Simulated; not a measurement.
**BSiHO+ (doublet): trial inputs and their diagnosis**

2 inputs are run for BSiHO+ (doublet) as typed; the log has to tell whether the result can be used and what must change.

The runs use an electronic-structure code, Gaussian basis; the settings change from run to run.

27 further runs of the same task are left out: 9 that didn't finish, 18 set aside as unsound or not needed.

## 1. The system

The geometry is a PBE0/def2-TZVP stationary point (not a proven minimum) of the parent state, kept for this charge and spin.

4 atoms, charge 1, spin multiplicity 2.

Atoms are counted from 1 here; the program's logs count them from 0.

Bond lengths: B1–O2 1.301 Å, B1–H4 1.196 Å, O2–Si3 1.661 Å. Angles: O2–B1–H4 128.4°, B1–O2–Si3 176.8°.

## 2. Try 1

in.yaml

```yaml
crystal:
  periodic: [false, false, false]
  atoms:
    - {symbol: B, position_ang: [0.000012, -0.289616, 0.856663]}
    - {symbol: O, position_ang: [-0.000018, -0.171632, -0.439229]}
    - {symbol: Si, position_ang: [0.000003, -0.114843, -2.099559]}
    - {symbol: H, position_ang: [0.000004, 0.576091, 1.682126]}
basis:
  gaussian: {orbitals: cc-pVDZ, fitting: {mean_field: def2-universal-jkfit}}
total_charge: 1
magnetization: {spin_polarized: false, initial_magnetization: 1}
correlation: {method: sc_nevpt2, electrons: valence, active_space: {window: {electrons: 3, orbitals: 3}, states: [{multiplicity: 2, weights: [1, 1]}], root: 2}}
```

Run with:

```console
> dft run in.yaml --threads 1 --pin off --events-out ev --progress --plain --max-ram 2393MiB
```

The log of the run:

```text
Error: the active space averages no state 2, counted from zero
```

Wall time 0.03 s (1 thread of Arm Neoverse N1, shared host).

**Diagnosis.** The run was refused. The root asked for lies beyond the states averaged. Fix: average more states or name a lower root.

## 3. Try 2

in.yaml

```yaml
crystal:
  periodic: [false, false, false]
  atoms:
    - {symbol: B, position_ang: [0.000023, -0.547287, 1.618836]}
    - {symbol: O, position_ang: [-0.000034, -0.324333, -0.830011]}
    - {symbol: Si, position_ang: [0.000006, -0.217019, -3.967537]}
    - {symbol: H, position_ang: [0.000008, 1.088639, 3.178714]}
basis:
  gaussian: {orbitals: "6-31G*", fitting: {mean_field: def2-universal-jkfit}}
total_charge: 1
magnetization: {spin_polarized: false, initial_magnetization: 1}
hamiltonian: {xc: hf}
output: {forces: true, orbitals: {seedname: orbitals}}
```

The command is unchanged.

The log of the run, shortened:

```text
Functional definition: HF
  name "HF"
  cite "Fock, Z. Phys. 61, 126 (1930) doi:10.1007/BF01340294"
  parent pbe
[...]
298 factors; integrals over basis functions are off by at most 1.6e-1 eV
[...]
mean field -10564.33574437 eV, -388.2321778418 hartree, gradient 1.1e-8 eV, S^2 0.750000; 11 other end points of the search recorded, 0 dependent functions left out
[...]
reference -10564.33574437 eV, -388.2321778418 hartree; 14, 13 occupied and 37, 38 virtual orbitals, 298 factors
Total energy: -10564.33574437 eV, -388.2321778418 hartree
Atom 0 at     0.000023    -0.547287     1.618836 Å, force    -0.000045     2.699150     0.510549 eV/Å
Atom 1 at    -0.000034    -0.324333    -0.830011 Å, force     0.000013    -0.068613     1.293751 eV/Å
Atom 2 at     0.000006    -0.217019    -3.967537 Å, force     0.000009    -0.116923     0.334300 eV/Å
Atom 3 at     0.000008     1.088639     3.178714 Å, force     0.000023    -2.513614    -2.138600 eV/Å
Dipole moment:     0.000020    -0.061739    -1.353327 e Å
```

Wall time 6 s (1 thread of Arm Neoverse N1, shared host).

Diagnosis: The run converged, which proves nothing about the input. The coordinates are scaled by the bohr-ångström factor. The shortest distance is 2.26 Å, against 1.20 Å in the geometry of step 1. Its energy belongs to another geometry. To mend it, restore the coordinates in ångström.

## 4. How the runs ended

```
try                level      ended                                                   cause    time
  1  NEVPT2(3,3)/cc-pVDZ    refused      the root asked for lies beyond the states averaged  0.03 s
  2            HF/6-31G*  converged  the coordinates are scaled by the bohr-ångström factor     6 s
```

1 refused, 1 converged. The input that converges on a wrong geometry or spin is the dangerous one: no error points at it, so geometry and ⟨S²⟩ have to be checked.
